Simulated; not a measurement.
# The cluster PbSe2−: charged states by level of theory

Aim: the energy of removing an electron for the cluster PbSe2−, by energy differences, and how well orbital energies stand in for it.

Program: an electronic-structure code, Gaussian basis. Level of theory: as each input shows. These are calculated values, not measurements.

The runs, in order: charge 0 singlet, at the geometry of the doublet (PBE0-D4/def2-TZVPD, PBE-D4/def2-TZVPD, r2SCAN-D4/def2-TZVPD, LC-ωPBE(0.10)/def2-TZVPD, LC-ωPBE(0.15)/def2-TZVPD, LC-ωPBE(0.20)/def2-TZVPD, LC-ωPBE(0.30)/def2-TZVPD); charge 0 triplet, at the geometry of the doublet (PBE0-D4/def2-TZVPD, PBE-D4/def2-TZVPD, r2SCAN-D4/def2-TZVPD); the starting doublet's energies come from earlier runs.

## 1. The structure

The doublet was relaxed beforehand with r2SCAN-D4/def2-TZVPD. At that level it is the lowest of the isomers that a small search found.

3 atoms, charge -1, spin multiplicity 2.

Atoms are counted from 1 here; the program's logs count them from 0.

Bond lengths: Pb1–Se2 2.541 Å, Pb1–Se3 2.541 Å. Angles: Se2–Pb1–Se3 127.9°.

Pb takes a core potential in the def2 sets. No spin-orbit coupling is included. The ion is computed in the gas phase, without counter-ions or solvent.

## 2. Charge 0 singlet at the fixed geometry, first pass, PBE0-D4/def2-SVP

Contents of in.yaml:

```yaml
crystal:
  periodic: [false, false, false]
  atoms:
    - {symbol: Pb, position_ang: [-0.379975, 0.572525, -0.285051]}
    - {symbol: Se, position_ang: [-1.302937, -1.740553, -0.788309]}
    - {symbol: Se, position_ang: [1.682902, 1.168029, 1.073360]}
basis:
  gaussian: {orbitals: def2-SVP}
hamiltonian: {xc: pbe0, dispersion: d4}
output: {orbitals: {seedname: orbitals}}
```

Command:

```console
> dft run in.yaml --threads 4 --pin off --events-out ev --progress --plain --max-ram 3916MiB
```

The program printed:

```text
Functional definition: PBE0
  name "PBE0"
  cite "Adamo & Barone, J. Chem. Phys. 110, 6158 (1999) doi:10.1063/1.478522"
  cite "Perdew, Burke & Ernzerhof, Phys. Rev. Lett. 77, 3865 (1996) doi:10.1103/PhysRevLett.77.3865"
  parent pbe
  parameter a = 0.25
  parameter kappa = 0.804
  parameter beta = 0.06672455060314922
  exchange = (1 - a)*pbe_x(kappa = kappa, mu = beta*pi^2/3) + a*exact_x
  correlation = pbe_c(beta = beta)
961 factors; integrals over basis functions are off by at most 2.2e-4 eV
mean field evaluation 1: about -135914.3054 eV, gradient 2.1e1 eV
mean field evaluation 2: about -135905.0168 eV, gradient 5.4e1 eV
mean field evaluation 4: about -135916.4358 eV, gradient 1.4e0 eV
mean field evaluation 8: about -135916.4512 eV, gradient 1.8e-1 eV
mean field evaluation 16: about -135916.4513 eV, gradient 1.3e-4 eV
mean field -135916.45134969 eV, -4994.8374596216 hartree, gradient 3.6e-5 eV, S^2 0.000000; 0 other end points of the search recorded, 0 dependent functions left out
reference -135916.45137152 eV, -4994.8374604239 hartree; 45, 45 occupied and 45, 45 virtual orbitals, 961 factors
Total energy: -135916.54680248 eV, -4994.8409674467 hartree
```

Run time: 1.3 s. Hardware: 4 threads of Arm Neoverse V2, shared host.

HOMO -6.77 eV, LUMO -4.99 eV.

## 3. Charge 0 singlet at the fixed geometry, PBE0-D4/def2-TZVPD

start.molden holds the orbitals of an earlier run on this state, given as this run's starting guess.

Edit in.yaml of step 2 so:

```diff
@@ -7,4 +7,5 @@
 basis:
-  gaussian: {orbitals: def2-SVP}
+  gaussian: {orbitals: def2-TZVPD, initial_orbitals: start.molden}
 hamiltonian: {xc: pbe0, dispersion: d4}
+scf: {omitted_lower_state_checks: [starts]}
 output: {orbitals: {seedname: orbitals}}
```

The command is unchanged.

The program printed:

```text
Functional definition: PBE0
  name "PBE0"
  cite "Adamo & Barone, J. Chem. Phys. 110, 6158 (1999) doi:10.1063/1.478522"
  cite "Perdew, Burke & Ernzerhof, Phys. Rev. Lett. 77, 3865 (1996) doi:10.1103/PhysRevLett.77.3865"
  parent pbe
  parameter a = 0.25
  parameter kappa = 0.804
  parameter beta = 0.06672455060314922
  exchange = (1 - a)*pbe_x(kappa = kappa, mu = beta*pi^2/3) + a*exact_x
  correlation = pbe_c(beta = beta)
these checks for a lower state are left out or cut short: starts
1377 factors; their error is unknown
mean field evaluation 1: about -135931.1650 eV, gradient 1.6e2 eV
mean field evaluation 2: about -135932.0632 eV, gradient 3.0e0 eV
mean field evaluation 4: about -135932.7404 eV, gradient 4.3e-1 eV
mean field evaluation 8: about -135932.7406 eV, gradient 2.3e-5 eV
mean field -135932.74058490 eV, -4995.4360779742 hartree, gradient 2.3e-5 eV, S^2 0.000000; 0 other end points of the search recorded, 0 dependent functions left out
reference -135932.74062717 eV, -4995.4360795276 hartree; 45, 45 occupied and 125, 125 virtual orbitals, 1377 factors
Total energy: -135932.83605812 eV, -4995.4395865504 hartree
Checks for a lower state left out: starts
```

Wall time 3.5 s (4 threads of Arm Neoverse V2, shared host).

HOMO -6.91 eV, LUMO -5.07 eV.

## 4. Charge 0 singlet at the fixed geometry, PBE-D4/def2-TZVPD

Edit in.yaml of step 3 so:

```diff
@@ -8,3 +8,3 @@
   gaussian: {orbitals: def2-TZVPD, initial_orbitals: start.molden}
-hamiltonian: {xc: pbe0, dispersion: d4}
+hamiltonian: {xc: pbe, dispersion: d4}
 scf: {omitted_lower_state_checks: [starts]}
```

Same command.

The program printed:

```text
Functional definition: PBE
  name "PBE"
  cite "Perdew, Burke & Ernzerhof, Phys. Rev. Lett. 77, 3865 (1996) doi:10.1103/PhysRevLett.77.3865"
  parent pbe
  parameter kappa = 0.804
  parameter beta = 0.06672455060314922
  exchange = pbe_x(kappa = kappa, mu = beta*pi^2/3)
  correlation = pbe_c(beta = beta)
these checks for a lower state are left out or cut short: starts
1242 factors; their error is unknown
mean field evaluation 1: about -135929.8152 eV, gradient 1.2e1 eV
mean field evaluation 2: about -135929.9437 eV, gradient 2.2e-1 eV
mean field evaluation 4: about -135929.9150 eV, gradient 7.7e-2 eV
mean field -135929.91500730 eV, -4995.3322399128 hartree, gradient 1.4e-5 eV, S^2 0.000000; 0 other end points of the search recorded, 0 dependent functions left out
reference -135929.91506332 eV, -4995.3322419712 hartree; 45, 45 occupied and 125, 125 virtual orbitals, 1242 factors
Total energy: -135930.02467577 eV, -4995.3362701544 hartree
Checks for a lower state left out: starts
```

Wall time 1.9 s (4 threads of Arm Neoverse V2, shared host).

HOMO -5.95 eV, LUMO -5.62 eV.

## 5. Charge 0 singlet at the fixed geometry, r2SCAN-D4/def2-TZVPD

Edit in.yaml of step 4 so:

```diff
@@ -8,3 +8,3 @@
   gaussian: {orbitals: def2-TZVPD, initial_orbitals: start.molden}
-hamiltonian: {xc: pbe, dispersion: d4}
+hamiltonian: {xc: r2scan, dispersion: d4}
 scf: {omitted_lower_state_checks: [starts]}
```

The command is unchanged.

The program printed:

```text
Functional definition: r2SCAN
  name "r2SCAN"
  cite "Furness, Kaplan, Ning, Perdew & Sun, J. Phys. Chem. Lett. 11, 8208 (2020) doi:10.1021/acs.jpclett.0c02405"
  cite "Furness, Kaplan, Ning, Perdew & Sun, J. Phys. Chem. Lett. 11, 9248 (2020) doi:10.1021/acs.jpclett.0c03077"
  parent r2scan
  parameter k0 = 0.174
  parameter k1 = 0.065
  parameter a1 = 4.9479
  exchange = r2scan_x(k0 = k0, k1 = k1, a1 = a1)
  correlation = r2scan_c
these checks for a lower state are left out or cut short: starts
1242 factors; their error is unknown
mean field evaluation 1: about -135950.1513 eV, gradient 9.0e0 eV
mean field evaluation 2: about -135950.2150 eV, gradient 1.3e-1 eV
mean field evaluation 4: about -135950.1826 eV, gradient 8.4e-4 eV
mean field evaluation 8: about -135950.1826 eV, gradient 2.2e-5 eV
mean field -135950.18263469 eV, -4996.0770614815 hartree, gradient 2.2e-5 eV, S^2 0.000000; 0 other end points of the search recorded, 0 dependent functions left out
reference -135950.18265543 eV, -4996.0770622434 hartree; 45, 45 occupied and 125, 125 virtual orbitals, 1242 factors
Total energy: -135950.20382457 eV, -4996.0778401950 hartree
Checks for a lower state left out: starts
```

Run time: 4.2 s. Hardware: 4 threads of Arm Neoverse V2, shared host.

From the report: HOMO -6.19 eV, LUMO -5.71 eV.

## 6. Charge 0 singlet at the fixed geometry, LC-ωPBE(0.10)/def2-TZVPD

Edit in.yaml of step 5 so:

```diff
@@ -8,3 +8,3 @@
   gaussian: {orbitals: def2-TZVPD, initial_orbitals: start.molden}
-hamiltonian: {xc: r2scan, dispersion: d4}
+hamiltonian: {xc: {name: LC-wPBE, parameters: {omega: 0.1/bohr}}}
 scf: {omitted_lower_state_checks: [starts]}
```

Same command.

The program printed:

```text
Functional definition: LC-wPBE
  name "LC-wPBE"
  cite "Vydrov & Scuseria, J. Chem. Phys. 125, 234109 (2006) doi:10.1063/1.2409292"
  cite "Heyd & Scuseria, J. Chem. Phys. 120, 7274 (2004) doi:10.1063/1.1668634"
  cite "Ernzerhof & Perdew, J. Chem. Phys. 109, 3313 (1998) doi:10.1063/1.476928"
  cite "Perdew, Burke & Ernzerhof, Phys. Rev. Lett. 77, 3865 (1996) doi:10.1103/PhysRevLett.77.3865"
  parent pbe
  parameter omega = 0.4/bohr
  exchange = pbe_x_sr(omega) + exact_x_lr(omega)
  correlation = pbe_c
  with omega = 0.1/bohr from the input
these checks for a lower state are left out or cut short: starts
1242 factors; their error is unknown
57 factors; integrals over basis functions are off by at most 7.9e-5 eV
mean field evaluation 1: about -135929.0358 eV, gradient 1.2e1 eV
mean field evaluation 2: about -135929.1527 eV, gradient 1.7e-1 eV
mean field evaluation 4: about -135929.1239 eV, gradient 1.2e-3 eV
mean field evaluation 8: about -135929.1239 eV, gradient 2.0e-5 eV
mean field -135929.12386601 eV, -4995.3031660064 hartree, gradient 2.0e-5 eV, S^2 0.000000; 0 other end points of the search recorded, 0 dependent functions left out
reference -135929.12386613 eV, -4995.3031660108 hartree; 45, 45 occupied and 125, 125 virtual orbitals, 1242 factors
Total energy: -135929.12386613 eV, -4995.3031660108 hartree
Checks for a lower state left out: starts
```

Wall time 3.4 s (4 threads of Arm Neoverse V2, shared host).

Report: HOMO -7.32 eV, LUMO -4.33 eV.

## 7. Charge 0 singlet at the fixed geometry, LC-ωPBE(0.15)/def2-TZVPD

Edit in.yaml of step 6 so:

```diff
@@ -8,3 +8,3 @@
   gaussian: {orbitals: def2-TZVPD, initial_orbitals: start.molden}
-hamiltonian: {xc: {name: LC-wPBE, parameters: {omega: 0.1/bohr}}}
+hamiltonian: {xc: {name: LC-wPBE, parameters: {omega: 0.15/bohr}}}
 scf: {omitted_lower_state_checks: [starts]}
```

The command is unchanged.

The program printed:

```text
Functional definition: LC-wPBE
  name "LC-wPBE"
  cite "Vydrov & Scuseria, J. Chem. Phys. 125, 234109 (2006) doi:10.1063/1.2409292"
  cite "Heyd & Scuseria, J. Chem. Phys. 120, 7274 (2004) doi:10.1063/1.1668634"
  cite "Ernzerhof & Perdew, J. Chem. Phys. 109, 3313 (1998) doi:10.1063/1.476928"
  cite "Perdew, Burke & Ernzerhof, Phys. Rev. Lett. 77, 3865 (1996) doi:10.1103/PhysRevLett.77.3865"
  parent pbe
  parameter omega = 0.4/bohr
  exchange = pbe_x_sr(omega) + exact_x_lr(omega)
  correlation = pbe_c
  with omega = 0.15/bohr from the input
these checks for a lower state are left out or cut short: starts
1242 factors; their error is unknown
148 factors; integrals over basis functions are off by at most 1.5e-5 eV
mean field evaluation 1: about -135929.0943 eV, gradient 1.2e1 eV
mean field evaluation 2: about -135929.1825 eV, gradient 9.4e-2 eV
mean field evaluation 4: about -135929.1522 eV, gradient 1.2e-4 eV
mean field evaluation 8: about -135929.1522 eV, gradient 1.4e-5 eV
mean field -135929.15221352 eV, -4995.3042077583 hartree, gradient 1.4e-5 eV, S^2 0.000000; 0 other end points of the search recorded, 0 dependent functions left out
reference -135929.15221357 eV, -4995.3042077601 hartree; 45, 45 occupied and 125, 125 virtual orbitals, 1242 factors
Total energy: -135929.15221357 eV, -4995.3042077601 hartree
Checks for a lower state left out: starts
```

Run time: 2.6 s. Hardware: 4 threads of Arm Neoverse V2, shared host.

From the report: HOMO -7.82 eV, LUMO -3.97 eV.

(Part 1 of 2 ends here.)
